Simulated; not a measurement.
In PBEsol (plane waves, PAW), NbO2 in the tetragonal phase (I4_1/a; Pearson symbol tI96) relaxes to a = 13.631 Å, c = 5.993 Å. Its formation energy from the elements is -248 kJ/mol of atoms, with no fitted shifts.

The Kohn–Sham gap is 0.40 eV (indirect). The electron mass is 1.6, 4.8, 5.3 mₑ (principal values). The hole mass is 0.94, 4.6, 4.6 mₑ (principal values).

An equation-of-state fit gives a bulk modulus of 218 GPa. The relaxed-ion elastic constants in GPa are C11 = 370, C12 = 112, C13 = 181, C33 = 395, C44 = 84.8, C66 = 51.4, C16 = -0.5. The elastic constants imply a Debye temperature near 556 K.

Measured, for comparison: gap (eV) 0.88 [resistance against temperature, as cited; temperature not stated; as given in Samuel Berman, Ainur Zhussupbekova, Jos E. Boschker et al., Physical review. B. (2023), arXiv:2311.16469] against 0.40 (no spin–orbit coupling). The calculation is for a static lattice.

The workflow started from a Materials Project entry (that database holds measured and hypothetical structures alike); the Crystallography Open Database files this formula in space group No. 88, but the cells were not matched. Its standing as an ambient phase is unchecked. Symmetry was held in the PBEsol relaxation; its stability against distortions is not shown here. The run is not spin-polarised. The references are the lowest solids computed at this level, not always the standard phases (solids in place of the gases). Scalar-relativistic: spin–orbit coupling is off unless named, which matters more the heavier the elements.

Potentials: the earlier of the program's two PAW sets. The files were generated under PBE; for other functionals the program regenerates the frozen cores, and for LDA and PBEsol the local potential too.
